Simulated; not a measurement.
We consider rock-salt ScN, described by r²SCAN0 (plane waves, PAW).

Settings: plane-wave cutoff 520 eV, 10×10×10 k mesh, Fermi–Dirac smearing 0.01 eV, scalar-relativistic PAW data made under PBE.

Properties against volume:

```json
[
 {"V (Å³/atom)": "10.719", "P (GPa)": "12.67", "direct gap at Γ (eV)": "4.829", "smallest gap on the k mesh (eV)": "1.727"},
 {"V (Å³/atom)": "11.001", "P (GPa)": "5.89", "direct gap at Γ (eV)": "4.789", "smallest gap on the k mesh (eV)": "1.786"},
 {"V (Å³/atom)": "11.188", "P (GPa)": "1.85", "direct gap at Γ (eV)": "4.761", "smallest gap on the k mesh (eV)": "1.822"},
 {"V (Å³/atom)": "11.566", "P (GPa)": "-5.36", "direct gap at Γ (eV)": "4.703", "smallest gap on the k mesh (eV)": "1.886"},
 {"V (Å³/atom)": "11.848", "P (GPa)": "-10.01", "direct gap at Γ (eV)": "4.659", "smallest gap on the k mesh (eV)": "1.927"}
]
```

The fundamental gap (1.84 eV at the equilibrium volume, on the SCF mesh) lies elsewhere than Γ–Γ.

Measured, for comparison: band gap 0.9 ± 0.1 eV (temperature not stated, no zero-point or thermal correction, indirect Γ-X, our sources range from 0.90 to 1.30; as tabulated in Qteish et al. (2006), arXiv:cond-mat/0611435).

The program is a first-principles code.
